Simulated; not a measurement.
# The sulfur atom (triplet): the correlation ladder, cc-pVTZ

Aim: climb from Hartree-Fock through coupled cluster and multireference methods for the sulfur atom (triplet) at one geometry and basis, and see what each rung misses.

Program: an electronic-structure code, Gaussian basis. Level of theory: cc-pVTZ, core rule «outside noble gas», up to 5 orbitals frozen. These are calculated values, not measurements.

The runs, in order: UHF; CCSD(T) on ROHF; CCSD(T) on UHF; BCCD(T) on ROHF; CISD; CCSDT(Q) on ROHF; CCSDT(Q) on UHF; CISDTQ; CASSCF and MRCISD+Q, 6 electrons in 4 orbitals; CASSCF and MRCISD+Q(relaxed), 6 electrons in 4 orbitals; CASSCF and NEVPT4(SD), 6 electrons in 4 orbitals; CASSCF and NEVPT2, 6 electrons in 4 orbitals.

### 1 The atom

A free atom, in its lowest state of this spin that the program finds.

1 atom, charge 0, spin multiplicity 3.

In the tables R marks a restricted open-shell determinant and U an unrestricted one; 'valence' is the active space of 6 electrons in 4 orbitals; energies count from the table's Hartree-Fock row.

### 2 UHF

in.yaml

```yaml
crystal:
  periodic: [false, false, false]
  atoms:
    - {symbol: S, position_ang: [0.000000, 0.000000, 0.000000]}
basis:
  gaussian: {orbitals: cc-pVTZ}
magnetization: {spin_polarized: true, initial_magnetization: 2}
hamiltonian: {xc: hf}
output: {orbitals: {seedname: orbitals}}
```

On the command line:

```sh
$ dft run in.yaml --threads 1 --pin off --events-out ev --progress --plain --max-ram 2393MiB
```

Log:

```text
Functional definition: HF
  name "HF"
  cite "Fock, Z. Phys. 61, 126 (1930) doi:10.1007/BF01340294"
  parent pbe
  exchange = exact_x
  correlation = 0
191 factors; integrals over basis functions are off by at most 9.2e-5 eV
mean field evaluation 1: about -10816.5126 eV, gradient 5.4e0 eV
mean field evaluation 2: about -10816.5139 eV, gradient 5.4e0 eV
mean field evaluation 4: about -10816.7733 eV, gradient 6.0e-1 eV
mean field evaluation 8: about -10816.7783 eV, gradient 1.5e-3 eV
mean field evaluation 16: about -10816.7782 eV, gradient 1.9e-2 eV
mean field -10816.77825292 eV, -397.5092689193 hartree, gradient 3.0e-5 eV, S^2 2.011560; 0 other end points of the search recorded, 0 dependent functions left out
reference -10816.77825292 eV, -397.5092689193 hartree; 9, 7 occupied and 25, 27 virtual orbitals, 191 factors
Total energy: -10816.77825292 eV, -397.5092689193 hartree
```

Run time: 0.12 s. Hardware: 1 thread of Arm Neoverse V2, shared host.

From the report: ⟨S²⟩ of the determinant 2.012 (pure triplet: 2.00).

### 3 CCSD(T) on ROHF

in.yaml

```yaml
crystal:
  periodic: [false, false, false]
  atoms:
    - {symbol: S, position_ang: [0.000000, 0.000000, 0.000000]}
basis:
  gaussian: {orbitals: cc-pVTZ}
magnetization: {spin_polarized: false, initial_magnetization: 2}
correlation: {method: ccsd_t, electrons: outside_noble_gas}
```

The command is unchanged.

Log (excerpt; [...] marks lines left out):

```text
Functional definition: HF
  name "HF"
  cite "Fock, Z. Phys. 61, 126 (1930) doi:10.1007/BF01340294"
  parent pbe
[...]
191 factors; integrals over basis functions are off by at most 9.2e-5 eV
[...]
mean field -10816.62433008 eV, -397.5036123591 hartree, gradient 3.2e-6 eV, S^2 2.000000; 4 other end points of the search recorded, 0 dependent functions left out
5 core orbitals not correlated: weight in the atoms' cores, before any rotation towards them, 1.000 or more for the frozen orbitals, at most 0.000 for the correlated occupied ones
reference -10816.62433008 eV, -397.5036123591 hartree; 4, 2 occupied and 25, 27 virtual orbitals, 191 factors
second order -3.26414569 eV of doubles, -0.09682635 eV of singles
cycle   1  -3.81607800 eV  change   -4.5e-1 eV  update   4.1e-2
[...]
cycle   8  -3.94265592 eV  change    2.2e-6 eV  update   2.1e-6
perturbative correction -0.13067587 eV, -0.0048022495 hartree
Total energy: -10820.69766187 eV, -397.6533045413 hartree
```

It took 0.36 s on 1 thread of Arm Neoverse V2, shared host.

From the report: correlation -4.0733 eV; T1 0.015; largest double amplitude 0.06.

### 4 CCSD(T) on UHF

in.yaml

```yaml
crystal:
  periodic: [false, false, false]
  atoms:
    - {symbol: S, position_ang: [0.000000, 0.000000, 0.000000]}
basis:
  gaussian: {orbitals: cc-pVTZ}
magnetization: {spin_polarized: true, initial_magnetization: 2}
correlation: {method: ccsd_t, electrons: outside_noble_gas}
```

The command is unchanged.

Log (excerpt; [...] marks lines left out):

```text
Functional definition: HF
  name "HF"
  cite "Fock, Z. Phys. 61, 126 (1930) doi:10.1007/BF01340294"
  parent pbe
[...]
191 factors; integrals over basis functions are off by at most 9.2e-5 eV
[...]
mean field -10816.77825292 eV, -397.5092689193 hartree, gradient 8.1e-7 eV, S^2 2.011560; 4 other end points of the search recorded, 0 dependent functions left out
5 core orbitals not correlated: weight in the atoms' cores, before any rotation towards them, 1.000 or more for the frozen orbitals, at most 0.000 for the correlated occupied ones
reference -10816.77825292 eV, -397.5092689193 hartree; 4, 2 occupied and 25, 27 virtual orbitals, 191 factors
second order -3.17102021 eV of doubles, -0.00000000 eV of singles
cycle   1  -3.64444002 eV  change   -4.7e-1 eV  update   4.5e-2
[...]
cycle   8  -3.79522329 eV  change    2.3e-6 eV  update   2.2e-6
perturbative correction -0.12538249 eV, -0.0046077215 hartree
Total energy: -10820.69885870 eV, -397.6533485242 hartree
```

Wall time 0.36 s (1 thread of Arm Neoverse V2, shared host).

From the report: ⟨S²⟩ of the determinant 2.012 (pure triplet: 2.00); correlation -3.9206 eV; T1 0.010; largest double amplitude 0.06.

### 5 BCCD(T) on ROHF

in.yaml

```yaml
crystal:
  periodic: [false, false, false]
  atoms:
    - {symbol: S, position_ang: [0.000000, 0.000000, 0.000000]}
basis:
  gaussian: {orbitals: cc-pVTZ}
magnetization: {spin_polarized: false, initial_magnetization: 2}
correlation: {method: bccd_t, electrons: outside_noble_gas}
```

The command is unchanged.

Log (excerpt; [...] marks lines left out):

```text
Functional definition: HF
  name "HF"
  cite "Fock, Z. Phys. 61, 126 (1930) doi:10.1007/BF01340294"
  parent pbe
[...]
191 factors; integrals over basis functions are off by at most 9.2e-5 eV
[...]
mean field -10816.62433008 eV, -397.5036123591 hartree, gradient 3.2e-6 eV, S^2 2.000000; 4 other end points of the search recorded, 0 dependent functions left out
5 core orbitals not correlated: weight in the atoms' cores, before any rotation towards them, 1.000 or more for the frozen orbitals, at most 0.000 for the correlated occupied ones
reference -10816.62433008 eV, -397.5036123591 hartree; 4, 2 occupied and 25, 27 virtual orbitals, 191 factors
second order -3.26414569 eV of doubles, -0.09682635 eV of singles
cycle   1  -3.82084323 eV  change   -4.6e-1 eV  update   4.1e-2
[...]
cycle   8  -3.94497475 eV  change    3.4e-6 eV  update   2.5e-6
perturbative correction -0.12836558 eV, -0.0047173480 hartree
Total energy: -10820.69767040 eV, -397.6533048551 hartree
```

Run time: 0.48 s. Hardware: 1 thread of Arm Neoverse V2, shared host.

From the report: correlation -4.0733 eV; largest double amplitude 0.06.

### 6 CISD

Changes to in.yaml since step 5:

```diff
@@ -7,2 +7,2 @@
 magnetization: {spin_polarized: false, initial_magnetization: 2}
-correlation: {method: bccd_t, electrons: outside_noble_gas}
+correlation: {active_space: {ras: {orbitals: [2, 2, 25], electrons: 6, max_holes: 2, max_particles: 2}, fixed_orbitals: true}}
```

The command is unchanged.

Log:

```text
Functional definition: HF
  name "HF"
  cite "Fock, Z. Phys. 61, 126 (1930) doi:10.1007/BF01340294"
  parent pbe
  exchange = exact_x
  correlation = 0
191 factors; integrals over basis functions are off by at most 9.2e-5 eV
mean field evaluation 1: about -10816.4315 eV, gradient 5.4e0 eV
mean field evaluation 2: about -10816.4315 eV, gradient 5.4e0 eV
mean field evaluation 4: about -10816.6235 eV, gradient 2.9e-1 eV
mean field evaluation 8: about -10816.6243 eV, gradient 5.1e-4 eV
mean field evaluation 16: about -10816.6243 eV, gradient 1.9e-6 eV
mean field -10816.62433008 eV, -397.5036123591 hartree, gradient 3.2e-6 eV, S^2 2.000000; 3 other end points of the search recorded, 0 dependent functions left out
reference -10816.62433008 eV, -397.5036123591 hartree; 9, 7 occupied and 25, 27 virtual orbitals, 191 factors
state -10820.48185928 eV, -397.6453739424 hartree
Total energy: -10820.48185928 eV, -397.6453739424 hartree
```

It took 1.1 s on 1 thread of Arm Neoverse V2, shared host.

From the report: 3,174 determinants.

### 7 CCSDT(Q) on ROHF

in.yaml

```yaml
crystal:
  periodic: [false, false, false]
  atoms:
    - {symbol: S, position_ang: [0.000000, 0.000000, 0.000000]}
basis:
  gaussian: {orbitals: cc-pVTZ}
magnetization: {spin_polarized: false, initial_magnetization: 2}
correlation: {method: ccsdt_q, electrons: outside_noble_gas}
```

The command is unchanged.

Log (excerpt; [...] marks lines left out):

```text
Functional definition: HF
  name "HF"
  cite "Fock, Z. Phys. 61, 126 (1930) doi:10.1007/BF01340294"
  parent pbe
[...]
306 factors; integrals over basis functions are off by at most 3.3e-8 eV
[...]
mean field -10816.62432996 eV, -397.5036123546 hartree, gradient 2.1e-6 eV, S^2 2.000000; 4 other end points of the search recorded, 0 dependent functions left out
5 core orbitals not correlated: weight in the atoms' cores, before any rotation towards them, 1.000 or more for the frozen orbitals, at most 0.000 for the correlated occupied ones
reference -10816.62432996 eV, -397.5036123546 hartree; 4, 2 occupied and 25, 27 virtual orbitals, 306 factors
second order -3.26416178 eV of doubles, -0.09682651 eV of singles
cycle   1  -3.81608725 eV  change   -4.5e-1 eV  update   5.0e-2
[...]
cycle  11  -4.09353325 eV  change    1.6e-7 eV  update   2.7e-7
perturbative correction -0.00352446 eV, -0.0001295217 hartree
Total energy: -10820.72138767 eV, -397.6541764485 hartree
```

Wall time 2.6 s (1 thread of Arm Neoverse V2, shared host).

From the report: correlation -4.0971 eV; T1 0.015; largest double amplitude 0.06.

### 8 CCSDT(Q) on UHF

in.yaml

```yaml
crystal:
  periodic: [false, false, false]
  atoms:
    - {symbol: S, position_ang: [0.000000, 0.000000, 0.000000]}
basis:
  gaussian: {orbitals: cc-pVTZ}
magnetization: {spin_polarized: true, initial_magnetization: 2}
correlation: {method: ccsdt_q, electrons: outside_noble_gas}
```

Same command.

Log (excerpt; [...] marks lines left out):

```text
Functional definition: HF
  name "HF"
  cite "Fock, Z. Phys. 61, 126 (1930) doi:10.1007/BF01340294"
  parent pbe
[...]
306 factors; integrals over basis functions are off by at most 3.3e-8 eV
[...]
mean field -10816.77825314 eV, -397.5092689271 hartree, gradient 8.0e-7 eV, S^2 2.011560; 4 other end points of the search recorded, 0 dependent functions left out
5 core orbitals not correlated: weight in the atoms' cores, before any rotation towards them, 1.000 or more for the frozen orbitals, at most 0.000 for the correlated occupied ones
reference -10816.77825314 eV, -397.5092689271 hartree; 4, 2 occupied and 25, 27 virtual orbitals, 306 factors
second order -3.17103570 eV of doubles, -0.00000000 eV of singles
cycle   1  -3.64444881 eV  change   -4.7e-1 eV  update   5.2e-2
[...]
cycle  11  -3.94119991 eV  change    4.1e-7 eV  update   2.8e-7
perturbative correction -0.00324790 eV, -0.0001193580 hartree
Total energy: -10820.72270095 eV, -397.6542247105 hartree
```

Wall time 2.4 s (1 thread of Arm Neoverse V2, shared host).

From the report: ⟨S²⟩ of the determinant 2.012 (pure triplet: 2.00); correlation -3.9444 eV; T1 0.010; largest double amplitude 0.06.

### 9 CISDTQ

in.yaml

```yaml
crystal:
  periodic: [false, false, false]
  atoms:
    - {symbol: S, position_ang: [0.000000, 0.000000, 0.000000]}
basis:
  gaussian: {orbitals: cc-pVTZ}
magnetization: {spin_polarized: false, initial_magnetization: 2}
correlation: {active_space: {ras: {orbitals: [2, 2, 25], electrons: 6, max_holes: 4, max_particles: 4}, fixed_orbitals: true}}
```

The command is unchanged.

Log:

```text
Functional definition: HF
  name "HF"
  cite "Fock, Z. Phys. 61, 126 (1930) doi:10.1007/BF01340294"
  parent pbe
  exchange = exact_x
  correlation = 0
191 factors; integrals over basis functions are off by at most 9.2e-5 eV
mean field evaluation 1: about -10816.4315 eV, gradient 5.4e0 eV
mean field evaluation 2: about -10816.4315 eV, gradient 5.4e0 eV
mean field evaluation 4: about -10816.6235 eV, gradient 2.9e-1 eV
mean field evaluation 8: about -10816.6243 eV, gradient 5.1e-4 eV
mean field evaluation 16: about -10816.6243 eV, gradient 1.9e-6 eV
mean field -10816.62433008 eV, -397.5036123591 hartree, gradient 3.2e-6 eV, S^2 2.000000; 3 other end points of the search recorded, 0 dependent functions left out
reference -10816.62433008 eV, -397.5036123591 hartree; 9, 7 occupied and 25, 27 virtual orbitals, 191 factors
state -10820.71906963 eV, -397.6540912620 hartree
Total energy: -10820.71906963 eV, -397.6540912620 hartree
```

It took 4.7 s on 1 thread of Arm Neoverse V2, shared host.

From the report: 317,724 determinants.

(Continued in part 2 of 2.)
